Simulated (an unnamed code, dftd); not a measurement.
System: C4H6, charge 0, singlet. C4H6 (SMILES C=C1CC1).
B3LYP-D3(BJ)/def2-TZVP minimum from the unnamed code:
```xyz
10

C     -0.0001    -0.0010     0.3152
C     -0.0109    -0.7656    -0.9306
C      0.0114     0.7712    -0.9260
C     -0.0005    -0.0049     1.6307
H     -0.9288    -1.2554    -1.2350
H      0.8927    -1.2818    -1.2345
H      0.9296     1.2628    -1.2268
H     -0.8919     1.2893    -1.2273
H     -0.0141    -0.9321     2.1913
H      0.0127     0.9188     2.1969
```

Property: enthalpy of formation at 298 K (by atomisation, with harmonic B3LYP-D3(BJ) thermal terms and the atoms' measured values of the G2/97 table; no spin-orbit terms), in kcal/mol. Open shells are spin-unrestricted; no spin-orbit coupling. Cores are frozen in correlated methods. Rows without X2C or -DK are non-relativistic. CBS(X,Y): correlation extrapolated as X^-3, Hartree-Fock from the larger set. A bracket is a step between two methods taken in the basis named. Functionals run without relativity, which enters their misses. Double hybrids freeze cores in their MP2 part. '+ core + X2C': CCSD(T) terms for core correlation (cc-pwCVTZ) and scalar relativity (cc-pVTZ-DK). Where a partner has so few electrons that a lower coupled-cluster level is exact, that level stands in.

Measured: 47.9 kcal/mol, 200.4 kJ/mol (G2/97 table in ASE (Curtiss et al.)); atomic spin-orbit terms, which the calculations lack, would raise the computed values.

```tsv
level	program	enthalpy of formation at 298 K (kcal/mol)	error against that value
HF/cc-pVQZ	unnamed code	299.1	251.2
PBE-D3(BJ)/def2-TZVPD	unnamed code + dftd3	17.5	-30.4
r2SCAN/def2-TZVPD	unnamed code	43.1	-4.8
PBE0-D4/def2-TZVPD	unnamed code + dftd4	34.0	-13.9
r2SCANh/def2-TZVPD	unnamed code	48.0	0.1
CAM-B3LYP-D4/def2-TZVPD	unnamed code + dftd4	42.5	-5.4
B2GP-PLYP-D4/def2-TZVPD	unnamed code + dftd4	58.1	10.2
MP2/CBS(cc-pVTZ,cc-pVQZ)	unnamed code	33.0	-14.9
CCSD/cc-pVQZ	unnamed code	73.7	25.8
CCSD/CBS(cc-pVTZ,cc-pVQZ)	unnamed code	65.6	17.7
CCSD(T)/CBS(cc-pVTZ,cc-pVQZ)	unnamed code	49.6	1.7
CCSDT(Q)/cc-pVDZ	unnamed code	118.5	70.6
CCSD(T)/CBS(cc-pVTZ,cc-pVQZ) + [CCSDT(Q) - CCSD(T)]/cc-pVDZ + core + X2C	unnamed code	45.1	-2.8
```

The highest level (last row) lies 2.8 kcal/mol below the tabulated value, which was not checked at its source: missing terms or a fault of the table are possible.
